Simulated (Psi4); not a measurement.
# SF4 (sulfur tetrafluoride) at HSE06/6-311+G(d,p)

What is the energy change on altering one bond length of SF4 (sulfur tetrafluoride) at HSE06/6-311+G**? 

The results are computed with Psi4 1.11.

3 further runs of the same task are left out: 2 that didn't finish, 1 set aside as unsound or not needed.

**Measured values to compare with.**

NIST CCCBDB quotes, for the gas: dipole moment 0.63 D.

How close the calculation comes is told below.

**1. The molecule**

The species is SF4 (5 atoms), meant as a singlet with charge 0. SMILES: `FS(F)(F)F`. The shape is that of a PBE0-D4/def2-TZVP optimisation.

Bond lengths: F1–S2 1.553 Å, S2–F3 1.649 Å, S2–F4 1.649 Å, S2–F5 1.553 Å. Angles: F1–S2–F3 87.6°, F1–S2–F4 87.6°, F1–S2–F5 101.3°, F3–S2–F4 172.5°, F3–S2–F5 87.6°, F4–S2–F5 87.6°.

**2. Energy and forces at HSE06/6-311+G(d,p)**

The input, calc.in:

```
memory 1600 mb

molecule system {
  F     -1.06051430    -0.43085756     2.21627080
  S      0.12094247    -0.67538812    -0.45920345
  F      2.90394214    -0.87305347     0.92861142
  F     -2.72139459    -0.14607583    -1.62176296
  F      0.75702429     2.12518600    -1.06410478
  units au
  symmetry c1
}

set {
  basis                6-311+G**
  puream               true
  e_convergence        1e-09
  d_convergence        1e-08
  scf_type             pk
  dft_radial_points    99
  dft_spherical_points 590
}

energy_value, wavefunction = gradient("hse06", return_wfn=True)
oeprop(wavefunction, "DIPOLE", "MAYER_INDICES", "LOWDIN_CHARGES", title="HSE06")
```

Started as:

```
$ psi4 calc.in calc.out -n 1
```

calc.out:

```text
[...]
  Running in c1 symmetry.
[...]
  Nuclear repulsion =  298.719038884987754
[...]
  Multiplicity = 1
[...]
  Nalpha       = 26
  Nbeta        = 26
[...]
    Number of basis functions: 118
[...]
   @RKS iter   1:  -796.96885444921327    2.56758e-01   6.48420e-03 DIIS/ADIIS
[...]
   @RKS iter  11:  -797.13870703182397   -6.48015e-12   3.90257e-09 DIIS
[...]
    Orbital Energies [Eh]
    ---------------------
    Doubly Occupied:
       1A    -89.323153     2A    -24.853718     3A    -24.853714
       4A    -24.777780     5A    -24.777757     6A     -8.274292
       7A     -6.210073     8A     -6.209015     9A     -6.201694
      10A     -1.395853    11A     -1.323751    12A     -1.249871
      13A     -1.232305    14A     -0.823321    15A     -0.658319
      16A     -0.638098    17A     -0.622789    18A     -0.552437
      19A     -0.530174    20A     -0.514605    21A     -0.510121
      22A     -0.459718    23A     -0.451157    24A     -0.438757
      25A     -0.431384    26A     -0.361002
[...]
  @RKS Final Energy:  -797.13870703182397
   => Energetics <=
    Nuclear Repulsion Energy =            298.7190388849877536
    One-Electron Energy =               -1699.3867317322510644
    Two-Electron Energy =                 655.1903992833244956
    DFT Exchange-Correlation Energy =     -51.6614134678849837
    Empirical Dispersion Energy =           0.0000000000000000
    VV10 Nonlocal Energy =                  0.0000000000000000
    Total Energy =                       -797.1387070318239694
[...]
  -Total Gradient:
     Atom            X                  Y                   Z
    ------   -----------------  -----------------  -----------------
       1        0.009255873107    -0.001157627296    -0.020758419571
       2       -0.004286178190     0.024027230399     0.016350255162
       3       -0.018001750398     0.001720238819    -0.008640053740
       4        0.018221185242    -0.002953505491     0.007786512012
       5       -0.005212249421    -0.021507836442     0.005349135978
[...]
 Multipole Moments:
 ------------------------------------------------------------------------------------
     Multipole            Electronic (a.u.)      Nuclear  (a.u.)        Total (a.u.)
 ------------------------------------------------------------------------------------
 L = 1.  Multiply by 2.5417464519 to convert [e a0] to [Debye]
 Dipole X            :         -0.0384710            0.0908802            0.0524092
 Dipole Y            :          0.2154095           -0.5074810           -0.2920715
 Dipole Z            :          0.1465552           -0.3450325           -0.1984773
 Magnitude           :                                                    0.3569955
[...]
```

It took 2.1 min on 1 thread of AMD EPYC, shared host; peak memory 0.87 GiB.

**3. The distorted shape: the energy at HSE06/6-311+G(d,p)**

The input, input.inp:

```
memory 1600 MB

molecule {
  0 1
  F
  S 1 1.553097
  F 2 1.648978 1 87.63915
  F 2 1.649013 1 87.63669 3 -174.22869
  F 2 1.7861 1 101.2813 4 87.11249
  symmetry c1
}

set basis 6-311+G**
set puream true
set e_convergence 1e-09
set d_convergence 1e-08
set scf_type pk
set dft_radial_points 99
set dft_spherical_points 590

E, wfn = energy("hse06", return_wfn=True)
oeprop(wfn, "MAYER_INDICES", "MULLIKEN_CHARGES", "QUADRUPOLE")
```

Started as:

```
$ psi4 -n 1 input.inp input.out
```

input.out, cut to the lines that bear on the results:

```text
[...]
  Running in c1 symmetry.
[...]
  Nuclear repulsion =  288.410437047574021
[...]
  Multiplicity = 1
[...]
  Nalpha       = 26
  Nbeta        = 26
[...]
    Number of basis functions: 118
[...]
   @RKS iter   1:  -796.92918546136650    2.99987e-02   6.71939e-03 ADIIS/DIIS
[...]
   @RKS iter  13:  -797.12570078120314   -2.72848e-12   4.05704e-10 DIIS
[...]
  @RKS Final Energy:  -797.12570078120314
   => Energetics <=
    Nuclear Repulsion Energy =            288.4104370475740211
    One-Electron Energy =               -1678.9978526472036719
    Two-Electron Energy =                 645.0401539246277025
    DFT Exchange-Correlation Energy =     -51.5784391062012020
    Empirical Dispersion Energy =           0.0000000000000000
    VV10 Nonlocal Energy =                  0.0000000000000000
    Total Energy =                       -797.1257007812031361
[...]
 Multipole Moments:
 ------------------------------------------------------------------------------------
     Multipole            Electronic (a.u.)      Nuclear  (a.u.)        Total (a.u.)
 ------------------------------------------------------------------------------------
 L = 1.  Multiply by 2.5417464519 to convert [e a0] to [Debye]
 Dipole X            :          0.1453546            0.5438764            0.6892309
 Dipole Y            :          0.0071980            0.0273898            0.0345878
 Dipole Z            :         -0.2808877            0.3804514            0.0995637
 Magnitude           :                                                    0.6972435
 L = 2.  Multiply by 1.3450342976 to convert [e a0^2] to [Debye ang]
 Quadrupole XX       :       -103.1993596           78.8442474          -24.3551122
 Quadrupole XY       :          5.0030704           -4.8013290            0.2017414
[...]
  Mulliken Charges: (a.u.)
   Center  Symbol    Alpha    Beta     Spin     Total
       1     F     4.56862  4.56862  0.00000 -0.13725
       2     S     7.63994  7.63994  0.00000  0.72012
       3     F     4.58109  4.58109  0.00000 -0.16218
       4     F     4.58111  4.58111  0.00000 -0.16222
       5     F     4.62924  4.62924  0.00000 -0.25847
   Total alpha = 26.00000, Total beta = 26.00000, Total charge =  0.00000
  Mayer Bond Indices:
[...]
```

It took 1.9 min on 1 thread of AMD EPYC, shared host; peak memory 0.86 GiB.

**4. Outcome**

At HSE06/6-311+G**:

```
                                                         quantity          value
                                        first shape: total energy  -797.13871 Eh
                                       first shape: dipole moment         0.91 D
                                         first shape: HOMO energy       -9.82 eV
                                         first shape: LUMO energy       -2.83 eV
                                       first shape: HOMO–LUMO gap        6.99 eV
                            first shape: largest force on an atom     1.511 eV/Å
                                    distorted shape: total energy  -797.12570 Eh
                                   distorted shape: dipole moment         1.77 D
                                     distorted shape: HOMO energy      -10.20 eV
                                     distorted shape: LUMO energy       -4.25 eV
                                   distorted shape: HOMO–LUMO gap        5.95 eV
energy change with the S2–F5 bond stretched from 1.553 to 1.786 Å       0.354 eV
```

In words: With the S2–F5 bond stretched from 1.553 to 1.786 Å the energy rises by 0.35 eV (8.2 kcal/mol). The first shape isn't relaxed at this level, so the change isn't measured from a minimum. The largest force (first shape) is 1.51 eV/Å: the shape isn't a stationary point for this species at this level. Experiment gives 0.63 D for the dipole moment (NIST CCCBDB), so the computed value is 0.28 D (44 %) too high.
